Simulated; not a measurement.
**(CdO)2 ring (Cd2O2): single points with varied inputs**

How do the results and run time of (CdO)2 ring (Cd2O2) respond when the settings are drawn wide?

Computed with an electronic-structure code, Gaussian basis. Level: the settings change from run to run.

1 further run of the same task is left out (it didn't finish). Runs told in other sessions of the task aren't counted.

## Step 1: The molecule

The geometry comes from an earlier relaxation with r2SCAN-D4 in a triple-zeta def2 set; it is a stationary point. Cd takes a core potential in def2 sets; no spin-orbit term is included.

4 atoms, charge 0, spin multiplicity 1.

Atoms are counted from 1 here; the program's logs count them from 0.

Bond lengths: Cd1–O2 2.101 Å, Cd1–O4 2.101 Å, O2–Cd3 2.101 Å, Cd3–O4 2.101 Å. Angles: O2–Cd1–O4 99.7°, Cd1–O2–Cd3 80.3°, O2–Cd3–O4 99.7°, Cd1–O4–Cd3 80.3°.

Geometry (Å):

```mol
Cd2O2
  3D, bonds by distance, orders not assigned

  4  4  0  0  0  0  0  0  0  0999 V2000
   -0.7070   -0.4919    1.0450 Cd  0  0
    0.7322   -1.4190   -0.1725 O   0  0
    0.7069    0.4919   -1.0451 Cd  0  0
   -0.7321    1.4190    0.1725 O   0  0
  1  2  8  0
  1  4  8  0
  2  3  8  0
  3  4  8  0
M  END
```

## Step 2: BLYP/def2-SVP

This run has D4 dispersion.

in.yaml reads:

```yaml
crystal:
  periodic: [false, false, false]
  atoms:
    - {symbol: Cd, position_ang: [-0.706995, -0.491906, 1.045043]}
    - {symbol: O, position_ang: [0.732198, -1.419005, -0.172483]}
    - {symbol: Cd, position_ang: [0.706937, 0.491890, -1.045087]}
    - {symbol: O, position_ang: [-0.732139, 1.419021, 0.172527]}
basis:
  gaussian: {orbitals: def2-SVP}
hamiltonian: {xc: {name: BLYP}, dispersion: d4}
scf: {omitted_lower_state_checks: [starts]}
```

Launch:

```
$ dft run in.yaml --threads 4 --pin off --events-out ev --progress --plain --max-ram 3916MiB
```

What it wrote:

```text
Functional definition: BLYP
  name "BLYP"
  cite "Becke, Phys. Rev. A 38, 3098 (1988) doi:10.1103/PhysRevA.38.3098"
  cite "Lee, Yang & Parr, Phys. Rev. B 37, 785 (1988) doi:10.1103/PhysRevB.37.785"
  parameter beta = 0.0042
  parameter a = 0.04918
  parameter b = 0.132
  parameter c = 0.2533
  parameter d = 0.349
  exchange = b88_x(beta = beta)
  correlation = lyp_c(a = a, b = b, c = c, d = d)
these checks for a lower state are left out or cut short: starts
902 factors; their error is unknown
mean field evaluation 1: about -13185.1100 eV, gradient 1.1e2 eV
mean field evaluation 2: about -12786.5256 eV, gradient 2.9e2 eV
mean field evaluation 4: about -13210.8795 eV, gradient 3.8e1 eV
mean field evaluation 8: about -13213.2468 eV, gradient 1.0e0 eV
mean field evaluation 16: about -13213.2316 eV, gradient 1.3e-4 eV
mean field -13213.23162697 eV, -485.5773060411 hartree, gradient 3.4e-5 eV, S^2 0.000000; 0 other end points of the search recorded, 0 dependent functions left out
reference -13213.23190788 eV, -485.5773163644 hartree; 28, 28 occupied and 62, 62 virtual orbitals, 902 factors
Total energy: -13213.50038918 eV, -485.5871828703 hartree
Checks for a lower state left out: starts
```

It took 0.8 s on 4 threads of Arm Neoverse V1, shared host.

## Step 3: r2SCAN50/def2-SVPD

Options: charge +1, multiplicity 2, restricted open-shell orbitals, atoms shaken by 0.15 Å, D3(BJ) with three-body dispersion, the search for lower states set to off.

in.yaml reads:

```yaml
crystal:
  periodic: [false, false, false]
  atoms:
    - {symbol: Cd, position_ang: [-0.787438, -0.612652, 1.149364]}
    - {symbol: O, position_ang: [0.904591, -1.556811, -0.209683]}
    - {symbol: Cd, position_ang: [0.751184, 0.179049, -0.888731]}
    - {symbol: O, position_ang: [-0.656287, 1.281909, 0.370267]}
basis:
  gaussian: {orbitals: def2-SVPD}
total_charge: 1
magnetization: {spin_polarized: false, initial_magnetization: 1}
hamiltonian: {xc: {name: r2SCAN50}, dispersion: d3bjatm}
scf: {lower_state_search: off}
```

Launched as before.

What it wrote (excerpt; [...] marks lines left out):

```text
Functional definition: r2SCAN50
  name "r2SCAN50"
  cite "Bursch, Neugebauer, Ehlert & Grimme, J. Chem. Phys. 156, 134105 (2022) doi:10.1063/5.0086040"
  cite "Furness, Kaplan, Ning, Perdew & Sun, J. Phys. Chem. Lett. 11, 8208 (2020) doi:10.1021/acs.jpclett.0c02405"
  cite "Furness, Kaplan, Ning, Perdew & Sun, J. Phys. Chem. Lett. 11, 9248 (2020) doi:10.1021/acs.jpclett.0c03077"
  parent r2scan
[...]
1110 factors; integrals over basis functions are off by at most 2.5e-4 eV
[...]
mean field -13202.63780384 eV, -485.1879902217 hartree, gradient 2.5e-6 eV, S^2 0.750000; 0 other end points of the search recorded, 0 dependent functions left out
reference -13202.63781593 eV, -485.1879906662 hartree; 28, 27 occupied and 86, 87 virtual orbitals, 1110 factors
Total energy: -13202.67488706 eV, -485.1893530050 hartree
Checks for a lower state left out: stability, starts, cluster_reference, orbital_swaps, neighbouring_geometries, increment
```

Wall time 10 s (4 threads of Arm Neoverse V1, shared host).

## Step 4: RPBE/def2-mTZVP

This run has D4 dispersion, the search for lower states set to light.

in.yaml reads:

```yaml
crystal:
  periodic: [false, false, false]
  atoms:
    - {symbol: Cd, position_ang: [-0.706995, -0.491906, 1.045043]}
    - {symbol: O, position_ang: [0.732198, -1.419005, -0.172483]}
    - {symbol: Cd, position_ang: [0.706937, 0.491890, -1.045087]}
    - {symbol: O, position_ang: [-0.732139, 1.419021, 0.172527]}
basis:
  gaussian: {orbitals: def2-mTZVP}
hamiltonian: {xc: {name: RPBE}, dispersion: d4}
scf: {lower_state_search: light}
output: {forces: true}
```

Launched as before.

What it wrote (excerpt; [...] marks lines left out):

```text
Functional definition: RPBE
  name "RPBE"
  cite "Hammer, Hansen & Nørskov, Phys. Rev. B 59, 7413 (1999) doi:10.1103/PhysRevB.59.7413"
  cite "Perdew, Burke & Ernzerhof, Phys. Rev. Lett. 77, 3865 (1996) doi:10.1103/PhysRevLett.77.3865"
[...]
1042 factors; their error is unknown
[...]
mean field -13226.29307523 eV, -486.0573054114 hartree, gradient 1.4e-5 eV, S^2 0.000000; 3 other end points of the search recorded, 0 dependent functions left out
[...]
reference -13226.29311611 eV, -486.0573069137 hartree; 28, 28 occupied and 86, 86 virtual orbitals, 1042 factors
Total energy: -13226.71041461 eV, -486.0726423506 hartree
Atom 0 at    -0.706995    -0.491906     1.045043 Å, force    -0.476275    -0.330792     0.703854 eV/Å
Atom 1 at     0.732198    -1.419005    -0.172483 Å, force     0.425188    -0.823476    -0.100537 eV/Å
Atom 2 at     0.706937     0.491890    -1.045087 Å, force     0.476460     0.330666    -0.703836 eV/Å
Atom 3 at    -0.732139     1.419021     0.172527 Å, force    -0.425374     0.823602     0.100520 eV/Å
Dipole moment:    -0.000060    -0.000013    -0.000044 e Å
```

Run time: 2.2 s. Hardware: 4 threads of Arm Neoverse V1, shared host.

Largest force 0.932 eV/Å, dipole 0.00 D.

## Step 5: The runs in one table

```csv
level,charge,multiplicity,geometry,functions,energy (eV),time
BLYP/def2-SVP,0,1,relaxed,90,-13213.500,0.8 s
r2SCAN50/def2-SVPD,1,2,shaken,114,-13202.675,10 s
RPBE/def2-mTZVP,0,1,relaxed,114,-13226.710,2.2 s
```

## Step 6: What came out

```
                                         quantity                     value
                                             runs                         3
                                         quickest      BLYP/def2-SVP, 0.8 s
                                          slowest  r2SCAN50/def2-SVPD, 10 s
spread of total energies, same state and geometry                   13.2 eV
```

In words: Run time spans a factor of 13, from BLYP/def2-SVP to r2SCAN50/def2-SVPD. The jobs differ in tasks and options as well as level. Total energies at one charge and spin differ by 13 eV between levels, so only differences within one level mean anything. At the r2SCAN-D4/def2-TZVP geometry and in the same state, the sound runs without point charges leave forces up to 0.93 eV/Å (RPBE/def2-mTZVP).
